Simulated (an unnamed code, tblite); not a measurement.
**The cluster CuO2: spin states and exact exchange**

Aim: set other spin states of the cluster CuO2 against its doublet, on many levels of theory.

Program: unnamed code, Gaussian basis. Level of theory: as each input shows. These are calculated values, not measurements.

Levels to be run: quartet, relaxed (GFN1-xTB, GFN2-xTB, PBE0-D4/def2-TZVP, PBE-D4/def2-TZVP, r2SCAN-D4/def2-TZVP, BHLYP-D4/def2-TZVP, revPBE-D4/def2-TZVP, B3LYP-D4/def2-TZVP, ωB97M-V/def2-TZVP, B2PLYP/def2-TZVP, ωB97X-V/def2-TZVP, HSE06-D4/def2-TZVP, LC-ωPBE(0.10)/def2-TZVP, LC-ωPBE(0.15)/def2-TZVP, LC-ωPBE(0.20)/def2-TZVP, LC-ωPBE(0.30)/def2-TZVP, HF/STO-3G, CCSD(T)/def2-TZVPP, MP2/def2-TZVP, RPA/def2-TZVP, MP2/def2-QZVPP); the doublet's energies come from earlier runs.

## (1) The structure

The doublet was relaxed beforehand with r2SCAN-D4/def2-TZVP. At that level it is the lowest of the isomers that a small search found.

3 atoms, charge 0, spin multiplicity 2.

Atoms are counted from 1 here; the program's logs count them from 0.

Bond lengths: Cu1–O3 1.871 Å, O2–O3 1.272 Å. Angles: Cu1–O3–O2 117.1°.

No spin-orbit coupling is included.

## (2) Relaxing the quartet

Contents of in.yaml:

```yaml
crystal:
  periodic: [false, false, false]
  atoms:
    - {symbol: Cu, position_ang: [-0.672232, -1.043450, 0.823068]}
    - {symbol: O, position_ang: [0.677778, 1.033599, -0.250898]}
    - {symbol: O, position_ang: [-0.005547, 0.009851, -0.572180]}
basis:
  gaussian: {orbitals: def2-TZVP}
magnetization: {spin_polarized: true, initial_magnetization: 3}
hamiltonian: {xc: r2scan, dispersion: d4}
scf: {omitted_lower_state_checks: [starts]}
output: {orbitals: {seedname: orbitals}}
relax: {f_tol: 0.02, max_steps: 100}
```

Run with:

```bash
dft run in.yaml --threads 2 --pin off --events-out ev --progress --plain --max-ram 4352MiB
```

The program printed, cut to the lines that bear on the results:

```text
Functional definition: r2SCAN
  name "r2SCAN"
  cite "Furness, Kaplan, Ning, Perdew & Sun, J. Phys. Chem. Lett. 11, 8208 (2020) doi:10.1021/acs.jpclett.0c02405"
  cite "Furness, Kaplan, Ning, Perdew & Sun, J. Phys. Chem. Lett. 11, 9248 (2020) doi:10.1021/acs.jpclett.0c03077"
  parent r2scan
[...]
755 factors; their error is unknown
[...]
mean field -48730.06576945 eV, -1790.7968866023 hartree, gradient 4.9e-5 eV, S^2 3.761970; 0 other end points of the search recorded, 0 dependent functions left out
[...]
reference -48730.06579028 eV, -1790.7968873679 hartree; 24, 21 occupied and 83, 86 virtual orbitals, 755 factors
relax step   1: F+E_penalty+E_count = -48730.07415964 eV  Δ(F+E_penalty+E_count) = +0.000e0 eV  max|allowed force component| = 1.384e0 eV/Å  Δτ_max = 0.0000 Å  (36 SCF iters, accepted)
[...]
relax step   4: F+E_penalty+E_count = -48730.12474898 eV  Δ(F+E_penalty+E_count) = -1.333e-3 eV  max|allowed force component| = 1.199e-1 eV/Å  Δτ_max = 0.0158 Å  (39 SCF iters, accepted)
[...]
relax step   7: F+E_penalty+E_count = -48730.12871863 eV  Δ(F+E_penalty+E_count) = -1.383e-4 eV  max|allowed force component| = 4.448e-1 eV/Å  Δτ_max = 0.0858 Å  (45 SCF iters, accepted)
[...]
relax step  10: F+E_penalty+E_count = -48730.15325108 eV  Δ(F+E_penalty+E_count) = -1.445e-2 eV  max|allowed force component| = 1.903e-2 eV/Å  Δτ_max = 0.1381 Å  (52 SCF iters, accepted)
[...]
relax step  12: F+E_penalty+E_count = -48730.15342406 eV  Δ(F+E_penalty+E_count) = -1.730e-4 eV  max|allowed force component| = 4.413e-2 eV/Å  Δτ_max = 0.0144 Å  (42 SCF iters, accepted)
[...]
relax step  13: F+E_penalty+E_count = -48730.15345567 eV  Δ(F+E_penalty+E_count) = -3.161e-5 eV  max|allowed force component| = 7.144e-4 eV/Å  Δτ_max = 0.0019 Å  (41 SCF iters, accepted)
[...]
755 factors; their error is unknown
[...]
mean field -48730.14520075 eV, -1790.7998056488 hartree, gradient 7.0e-5 eV, S^2 3.763118; 0 other end points of the search recorded, 0 dependent functions left out
[...]
reference -48730.14522241 eV, -1790.7998064447 hartree; 24, 21 occupied and 83, 86 virtual orbitals, 755 factors
Total energy: -48730.15347733 eV, -1790.8001098075 hartree
Atom 0 at    -0.527045    -0.825767     0.886124 Å, force    -0.000037    -0.000056     0.000020 eV/Å
Atom 1 at     0.503690     0.761400     0.024210 Å, force    -0.000308    -0.000443    -0.000714 eV/Å
Atom 2 at     0.023355     0.064367    -0.910344 Å, force     0.000345     0.000500     0.000694 eV/Å
Dipole moment:     0.024244     0.037988    -0.040876 e Å
Checks for a lower state left out: starts
```

It took 57 s on 2 threads of Arm Neoverse V2, shared host.

Step by step: (the energy doesn't fall at every step)

| step | energy from step 1 (eV) | largest force component (eV/Å) |
| --- | --- | --- |
| 1 | 0.0000 | 1.3842 |
| 2 | -0.0240 | 0.7515 |
| 3 | -0.0493 | 0.1166 |
| 4 | -0.0506 | 0.1199 |
| 5 | -0.0408 | 0.9707 |
| 6 | -0.0544 | 0.0799 |
| 7 | -0.0546 | 0.4448 |
| 8 | -0.0577 | 0.3305 |
| 9 | -0.0646 | 0.1865 |
| 10 | -0.0791 | 0.0190 |
| 11 | -0.0785 | 0.0892 |
| 12 | -0.0793 | 0.0441 |
| 13 | -0.0793 | 0.0007 |

The force was under the threshold of 0.02 eV/Å already at step 10, but the program went on to step 13.

Distances of close pairs at the start and the end, largest changes first:

| bond | before (Å) | after (Å) | change (Å) |
| --- | --- | --- | --- |
| Cu1–O2 | 2.700 | 2.080 | -0.620 |
| Cu1–O3 | 1.871 | 2.079 | +0.208 |
| O2–O3 | 1.272 | 1.261 | -0.011 |

## (3) Quartet, GFN1-xTB

Tight binding, by tblite at 300 K electronic temperature and without a spin-polarisation term:

```python
tblite.interface.Calculator('GFN1-xTB', numbers, positions, charge=0, uhf=3).singlepoint()
```

Energy -369.2694 eV.

## (4) Quartet, GFN2-xTB

Tight binding, by tblite at 300 K electronic temperature and without a spin-polarisation term:

```python
tblite.interface.Calculator('GFN2-xTB', numbers, positions, charge=0, uhf=3).singlepoint()
```

Energy -318.1424 eV.

## (5) Quartet, PBE0-D4/def2-TZVP

start.molden holds the orbitals of an earlier run on this state, given as this run's starting guess.

Contents of in.yaml:

```yaml
crystal:
  periodic: [false, false, false]
  atoms:
    - {symbol: Cu, position_ang: [-0.527045, -0.825767, 0.886124]}
    - {symbol: O, position_ang: [0.503690, 0.761400, 0.024210]}
    - {symbol: O, position_ang: [0.023355, 0.064367, -0.910344]}
basis:
  gaussian: {orbitals: def2-TZVP, initial_orbitals: start.molden}
magnetization: {spin_polarized: true, initial_magnetization: 3}
hamiltonian: {xc: pbe0, dispersion: d4}
output: {orbitals: {seedname: orbitals}}
```

Same command.

The program printed:

```text
Functional definition: PBE0
  name "PBE0"
  cite "Adamo & Barone, J. Chem. Phys. 110, 6158 (1999) doi:10.1063/1.478522"
  cite "Perdew, Burke & Ernzerhof, Phys. Rev. Lett. 77, 3865 (1996) doi:10.1103/PhysRevLett.77.3865"
  parent pbe
  parameter a = 0.25
  parameter kappa = 0.804
  parameter beta = 0.06672455060314922
  exchange = (1 - a)*pbe_x(kappa = kappa, mu = beta*pi^2/3) + a*exact_x
  correlation = pbe_c(beta = beta)
844 factors; their error is unknown
mean field evaluation 1: about -48720.9770 eV, gradient 4.3e0 eV
mean field evaluation 2: about -48721.0393 eV, gradient 2.2e-1 eV
mean field evaluation 4: about -48721.0923 eV, gradient 1.6e-1 eV
mean field evaluation 8: about -48721.0923 eV, gradient 1.4e-5 eV
mean field evaluation 16: about -48721.0396 eV, gradient 4.3e-1 eV
mean field -48721.09230884 eV, -1790.4671180072 hartree, gradient 1.4e-5 eV, S^2 3.763916; 1 other end points of the search recorded, 0 dependent functions left out
reference -48721.09234539 eV, -1790.4671193505 hartree; 24, 21 occupied and 83, 86 virtual orbitals, 844 factors
Total energy: -48721.12509649 eV, -1790.4683229312 hartree
```

Run time: 2.8 s. Hardware: 2 threads of Arm Neoverse V2, shared host.

HOMO -5.21 eV, LUMO -3.88 eV (over both spins); ⟨S²⟩ 3.764 (pure: 3.75).

## (6) Quartet, PBE-D4/def2-TZVP

Edit in.yaml of step 5 so:

```diff
@@ -9,3 +9,4 @@
 magnetization: {spin_polarized: true, initial_magnetization: 3}
-hamiltonian: {xc: pbe0, dispersion: d4}
+hamiltonian: {xc: pbe, dispersion: d4}
+scf: {omitted_lower_state_checks: [starts]}
 output: {orbitals: {seedname: orbitals}}
```

Launched as before.

The program printed:

```text
Functional definition: PBE
  name "PBE"
  cite "Perdew, Burke & Ernzerhof, Phys. Rev. Lett. 77, 3865 (1996) doi:10.1103/PhysRevLett.77.3865"
  parent pbe
  parameter kappa = 0.804
  parameter beta = 0.06672455060314922
  exchange = pbe_x(kappa = kappa, mu = beta*pi^2/3)
  correlation = pbe_c(beta = beta)
these checks for a lower state are left out or cut short: starts
755 factors; their error is unknown
mean field evaluation 1: about -48721.7435 eV, gradient 7.2e0 eV
mean field evaluation 2: about -48721.8894 eV, gradient 5.4e-1 eV
mean field evaluation 4: about -48721.8592 eV, gradient 1.6e-1 eV
mean field evaluation 8: about -48721.8592 eV, gradient 1.2e-5 eV
mean field -48721.85920470 eV, -1790.4953009103 hartree, gradient 1.2e-5 eV, S^2 3.755582; 0 other end points of the search recorded, 0 dependent functions left out
reference -48721.85925347 eV, -1790.4953027027 hartree; 24, 21 occupied and 83, 86 virtual orbitals, 755 factors
Total energy: -48721.89913620 eV, -1790.4967683658 hartree
Checks for a lower state left out: starts
```

Run time: 1.5 s. Hardware: 2 threads of Arm Neoverse V2, shared host.

HOMO -4.54 eV, LUMO -5.12 eV (over both spins; with the spin held, an empty level of the minority spin lies below the top filled one); ⟨S²⟩ 3.756 (pure: 3.75).

## (7) Quartet, r2SCAN-D4/def2-TZVP

Edit in.yaml of step 6 so:

```diff
@@ -9,3 +9,3 @@
 magnetization: {spin_polarized: true, initial_magnetization: 3}
-hamiltonian: {xc: pbe, dispersion: d4}
+hamiltonian: {xc: r2scan, dispersion: d4}
 scf: {omitted_lower_state_checks: [starts]}
```

The command is unchanged.

The program printed:

```text
Functional definition: r2SCAN
  name "r2SCAN"
  cite "Furness, Kaplan, Ning, Perdew & Sun, J. Phys. Chem. Lett. 11, 8208 (2020) doi:10.1021/acs.jpclett.0c02405"
  cite "Furness, Kaplan, Ning, Perdew & Sun, J. Phys. Chem. Lett. 11, 9248 (2020) doi:10.1021/acs.jpclett.0c03077"
  parent r2scan
  parameter k0 = 0.174
  parameter k1 = 0.065
  parameter a1 = 4.9479
  exchange = r2scan_x(k0 = k0, k1 = k1, a1 = a1)
  correlation = r2scan_c
these checks for a lower state are left out or cut short: starts
755 factors; their error is unknown
mean field evaluation 1: about -48730.1142 eV, gradient 4.2e0 eV
mean field evaluation 2: about -48730.1721 eV, gradient 2.6e-1 eV
mean field evaluation 4: about -48730.1451 eV, gradient 1.8e-1 eV
mean field evaluation 8: about -48730.1452 eV, gradient 2.2e-5 eV
mean field -48730.14519938 eV, -1790.7998055983 hartree, gradient 2.2e-5 eV, S^2 3.763118; 0 other end points of the search recorded, 0 dependent functions left out
reference -48730.14522105 eV, -1790.7998063948 hartree; 24, 21 occupied and 83, 86 virtual orbitals, 755 factors
Total energy: -48730.15347597 eV, -1790.8001097576 hartree
Checks for a lower state left out: starts
```

Wall time 3.8 s (2 threads of Arm Neoverse V2, shared host).

From the report: HOMO -4.84 eV, LUMO -4.80 eV (over both spins); ⟨S²⟩ 3.763 (pure: 3.75).

## (8) Quartet, BHLYP-D4/def2-TZVP

Edit in.yaml of step 7 so:

```diff
@@ -9,3 +9,3 @@
 magnetization: {spin_polarized: true, initial_magnetization: 3}
-hamiltonian: {xc: r2scan, dispersion: d4}
+hamiltonian: {xc: {name: BHLYP}, dispersion: d4}
 scf: {omitted_lower_state_checks: [starts]}
```

Launched as before.

The program printed:

```text
Functional definition: BHLYP
  name "BHLYP"
  cite "Becke, J. Chem. Phys. 98, 1372 (1993) doi:10.1063/1.464304"
  cite "Becke, Phys. Rev. A 38, 3098 (1988) doi:10.1103/PhysRevA.38.3098"
  cite "Lee, Yang & Parr, Phys. Rev. B 37, 785 (1988) doi:10.1103/PhysRevB.37.785"
  parameter a = 0.5
  exchange = (1 - a)*b88_x + a*exact_x
  correlation = lyp_c
these checks for a lower state are left out or cut short: starts
922 factors; their error is unknown
mean field evaluation 1: about -48727.7247 eV, gradient 6.0e0 eV
mean field evaluation 2: about -48727.8232 eV, gradient 1.9e-1 eV
mean field evaluation 4: about -48727.9609 eV, gradient 2.1e-1 eV
mean field evaluation 8: about -48727.9610 eV, gradient 8.4e-6 eV
mean field -48727.96103257 eV, -1790.7195389487 hartree, gradient 8.4e-6 eV, S^2 3.777571; 0 other end points of the search recorded, 0 dependent functions left out
reference -48727.96116878 eV, -1790.7195439543 hartree; 24, 21 occupied and 83, 86 virtual orbitals, 922 factors
Total energy: -48728.01258966 eV, -1790.7214336368 hartree
Checks for a lower state left out: starts
```

Run time: 2.6 s. Hardware: 2 threads of Arm Neoverse V2, shared host.

HOMO -5.81 eV, LUMO -2.66 eV (over both spins); ⟨S²⟩ 3.778 (pure: 3.75).

## (9) Quartet, revPBE-D4/def2-TZVP

Edit in.yaml of step 8 so:

```diff
@@ -9,3 +9,3 @@
 magnetization: {spin_polarized: true, initial_magnetization: 3}
-hamiltonian: {xc: {name: BHLYP}, dispersion: d4}
+hamiltonian: {xc: {name: revPBE}, dispersion: d4}
 scf: {omitted_lower_state_checks: [starts]}
```

Launched as before.

The program printed:

```text
Functional definition: revPBE
  name "revPBE"
  cite "Zhang & Yang, Phys. Rev. Lett. 80, 890 (1998) doi:10.1103/PhysRevLett.80.890"
  cite "Perdew, Burke & Ernzerhof, Phys. Rev. Lett. 77, 3865 (1996) doi:10.1103/PhysRevLett.77.3865"
  parameter kappa = 1.245
  parameter beta = 0.06672455060314922
  exchange = pbe_x(kappa = kappa, mu = beta*pi^2/3)
  correlation = pbe_c(beta = beta)
these checks for a lower state are left out or cut short: starts
755 factors; their error is unknown
mean field evaluation 1: about -48728.5857 eV, gradient 7.0e0 eV
mean field evaluation 2: about -48728.7077 eV, gradient 5.2e-1 eV
mean field evaluation 4: about -48728.6774 eV, gradient 1.6e-1 eV
mean field evaluation 8: about -48728.6774 eV, gradient 1.1e-5 eV
mean field -48728.67741394 eV, -1790.7458654785 hartree, gradient 1.1e-5 eV, S^2 3.756193; 0 other end points of the search recorded, 0 dependent functions left out
reference -48728.67747447 eV, -1790.7458677030 hartree; 24, 21 occupied and 83, 86 virtual orbitals, 755 factors
Total energy: -48728.80864405 eV, -1790.7506880960 hartree
Checks for a lower state left out: starts
```

Wall time 1.5 s (2 threads of Arm Neoverse V2, shared host).

HOMO -4.47 eV, LUMO -5.00 eV (over both spins; with the spin held, an empty level of the minority spin lies below the top filled one); ⟨S²⟩ 3.756 (pure: 3.75).

## (10) Quartet, B3LYP-D4/def2-TZVP

Edit in.yaml of step 9 so:

```diff
@@ -9,3 +9,3 @@
 magnetization: {spin_polarized: true, initial_magnetization: 3}
-hamiltonian: {xc: {name: revPBE}, dispersion: d4}
+hamiltonian: {xc: {name: B3LYP}, dispersion: d4}
 scf: {omitted_lower_state_checks: [starts]}
```

The command is unchanged.

The program printed, cut to the lines that bear on the results:

```text
Functional definition: B3LYP
  name "B3LYP"
  cite "Stephens, Devlin, Chabalowski & Frisch, J. Phys. Chem. 98, 11623 (1994) doi:10.1021/j100096a001"
  cite "Becke, Phys. Rev. A 38, 3098 (1988) doi:10.1103/PhysRevA.38.3098"
  cite "Lee, Yang & Parr, Phys. Rev. B 37, 785 (1988) doi:10.1103/PhysRevB.37.785"
  cite "Vosko, Wilk & Nusair, Can. J. Phys. 58, 1200 (1980) doi:10.1139/p80-159"
[...]
844 factors; their error is unknown
[...]
mean field -48733.39926628 eV, -1790.9193903513 hartree, gradient 1.3e-5 eV, S^2 3.761860; 0 other end points of the search recorded, 0 dependent functions left out
reference -48733.39947098 eV, -1790.9193978739 hartree; 24, 21 occupied and 83, 86 virtual orbitals, 844 factors
Total energy: -48733.46555115 eV, -1790.9218262753 hartree
Checks for a lower state left out: starts
```

Wall time 2.1 s (2 threads of Arm Neoverse V2, shared host).

From the report: HOMO -5.09 eV, LUMO -4.25 eV (over both spins); ⟨S²⟩ 3.762 (pure: 3.75).

## (11) Quartet, ωB97M-V/def2-TZVP

Edit in.yaml of step 10 so:

```diff
@@ -9,3 +9,3 @@
 magnetization: {spin_polarized: true, initial_magnetization: 3}
-hamiltonian: {xc: {name: B3LYP}, dispersion: d4}
+hamiltonian: {xc: {name: wB97M-V}}
 scf: {omitted_lower_state_checks: [starts]}
```

Same command.

The program printed, cut to the lines that bear on the results:

```text
Functional definition: wB97M-V
  name "wB97M-V"
  cite "Mardirossian & Head-Gordon, J. Chem. Phys. 144, 214110 (2016) doi:10.1063/1.4952647"
  cite "Becke, J. Chem. Phys. 107, 8554 (1997) doi:10.1063/1.475007"
  cite "Vydrov & Van Voorhis, J. Chem. Phys. 133, 244103 (2010) doi:10.1063/1.3521275"
  # Of w^i u^j: cxij and so on, Table III.
[...]
  gx(w, u) = 1 - cx + cx01*u + cx10*w
  gss(w, u) = css00 + css04*u^4 + css10*w + css20*w^2 + css43*w^4*u^3
  gos(w, u) = cos00 + cos10*w + (cos20 + cos21*u)*w^2 + (cos60 + cos61*u)*w^6
[...]
      + integral(e_c_pw_mod_opposite_spin*gos(b97_w_opposite, b97_u_opposite)) + vv10(b, c)
[...]
833 factors; their error is unknown
133 factors; integrals over basis functions are off by at most 5.8e-5 eV
[...]
mean field -48728.29165242 eV, -1790.7316890041 hartree, gradient 1.0e-5 eV, S^2 3.764292; 0 other end points of the search recorded, 0 dependent functions left out
reference -48728.29169707 eV, -1790.7316906448 hartree; 24, 21 occupied and 83, 86 virtual orbitals, 833 factors
Total energy: -48728.29169707 eV, -1790.7316906448 hartree
Checks for a lower state left out: starts
```

Wall time 7 s (2 threads of Arm Neoverse V2, shared host).

Report: HOMO -7.09 eV, LUMO -1.73 eV (over both spins); ⟨S²⟩ 3.764 (pure: 3.75).

## (12) Quartet, B2PLYP/def2-TZVP

Edit in.yaml of step 11 so:

```diff
@@ -9,4 +9,4 @@
 magnetization: {spin_polarized: true, initial_magnetization: 3}
-hamiltonian: {xc: {name: wB97M-V}}
+hamiltonian: {xc: {name: B2PLYP}}
+correlation: {frozen_orbitals: {Cu: 9, O: 1}}
 scf: {omitted_lower_state_checks: [starts]}
-output: {orbitals: {seedname: orbitals}}
```

The command is unchanged.

The program printed, cut to the lines that bear on the results:

```text
Functional definition: B2PLYP
  name "B2PLYP"
  cite "Grimme, J. Chem. Phys. 124, 034108 (2006) doi:10.1063/1.2148954"
  cite "Becke, Phys. Rev. A 38, 3098 (1988) doi:10.1103/PhysRevA.38.3098"
  cite "Lee, Yang & Parr, Phys. Rev. B 37, 785 (1988) doi:10.1103/PhysRevB.37.785"
[...]
887 factors; integrals over basis functions are off by at most 8.0e-4 eV
[...]
mean field -48713.22200780 eV, -1790.1778897789 hartree, gradient 5.8e-6 eV, S^2 3.780995; 0 other end points of the search recorded, 0 dependent functions left out
11 core orbitals not correlated: weight in the atoms' cores, before any rotation towards them, 1.000 or more for the frozen orbitals, at most 0.000 for the correlated occupied ones
reference -48713.22213611 eV, -1790.1778944942 hartree; 13, 10 occupied and 83, 86 virtual orbitals, 887 factors
second order -29.54468730 eV of doubles, -0.00000000 eV of singles
Total energy: -48721.19920168 eV, -1790.4710462468 hartree
Checks for a lower state left out: starts
```

Wall time 3.4 s (2 threads of Arm Neoverse V2, shared host).

From the report: ⟨S²⟩ 3.781 (pure: 3.75).

## (13) Quartet, ωB97X-V/def2-TZVP

Edit in.yaml of step 12 so:

```diff
@@ -9,4 +9,4 @@
 magnetization: {spin_polarized: true, initial_magnetization: 3}
-hamiltonian: {xc: {name: B2PLYP}}
-correlation: {frozen_orbitals: {Cu: 9, O: 1}}
+hamiltonian: {xc: {name: wB97X-V}}
 scf: {omitted_lower_state_checks: [starts]}
+output: {orbitals: {seedname: orbitals}}
```

Same command.

The program printed, cut to the lines that bear on the results:

```text
Functional definition: wB97X-V
  name "wB97X-V"
  cite "Mardirossian & Head-Gordon, Phys. Chem. Chem. Phys. 16, 9904 (2014) doi:10.1039/C3CP54374A"
  cite "Becke, J. Chem. Phys. 107, 8554 (1997) doi:10.1063/1.475007"
  cite "Vydrov & Van Voorhis, J. Chem. Phys. 133, 244103 (2010) doi:10.1063/1.3521275"
[...]
      + integral(e_c_pw_opposite_spin*poly(b97_u_opposite, cos0, cos1)) + vv10(b, c)
[...]
833 factors; their error is unknown
133 factors; integrals over basis functions are off by at most 5.8e-5 eV
[...]
mean field -48725.93810582 eV, -1790.6451977618 hartree, gradient 2.0e-5 eV, S^2 3.765059; 0 other end points of the search recorded, 0 dependent functions left out
reference -48725.93810854 eV, -1790.6451978619 hartree; 24, 21 occupied and 83, 86 virtual orbitals, 833 factors
Total energy: -48725.93810854 eV, -1790.6451978619 hartree
Checks for a lower state left out: starts
```

Wall time 5.5 s (2 threads of Arm Neoverse V2, shared host).

From the report: HOMO -7.01 eV, LUMO -1.66 eV (over both spins); ⟨S²⟩ 3.765 (pure: 3.75).

## (14) Quartet, HSE06-D4/def2-TZVP

Edit in.yaml of step 13 so:

```diff
@@ -9,3 +9,3 @@
 magnetization: {spin_polarized: true, initial_magnetization: 3}
-hamiltonian: {xc: {name: wB97X-V}}
+hamiltonian: {xc: hse06, dispersion: d4}
 scf: {omitted_lower_state_checks: [starts]}
```

Same command.

The program printed, cut to the lines that bear on the results:

```text
Functional definition: HSE06
  name "HSE06"
  cite "Heyd, Scuseria & Ernzerhof, J. Chem. Phys. 118, 8207 (2003) doi:10.1063/1.1564060"
  cite "Krukau, Vydrov, Izmaylov & Scuseria, J. Chem. Phys. 125, 224106 (2006) doi:10.1063/1.2404663"
  cite "Heyd & Scuseria, J. Chem. Phys. 120, 7274 (2004) doi:10.1063/1.1668634"
  cite "Ernzerhof & Perdew, J. Chem. Phys. 109, 3313 (1998) doi:10.1063/1.476928"
  cite "Perdew, Burke & Ernzerhof, Phys. Rev. Lett. 77, 3865 (1996) doi:10.1103/PhysRevLett.77.3865"
  parent pbe
[...]
  # The whole range is PBE's own exchange, as in plane waves. The composition of these papers is wPBEh.
[...]
844 factors; their error is unknown
49 factors; integrals over basis functions are off by at most 3.8e-6 eV
[...]
mean field -48720.85290922 eV, -1790.4583202337 hartree, gradient 2.1e-5 eV, S^2 3.763867; 0 other end points of the search recorded, 0 dependent functions left out
reference -48720.85295789 eV, -1790.4583220222 hartree; 24, 21 occupied and 83, 86 virtual orbitals, 844 factors
Total energy: -48720.88341266 eV, -1790.4594412143 hartree
Checks for a lower state left out: starts
```

Wall time 2 s (2 threads of Arm Neoverse V2, shared host).

HOMO -4.81 eV, LUMO -4.26 eV (over both spins); ⟨S²⟩ 3.764 (pure: 3.75).

(Part 1 of 2 ends here.)
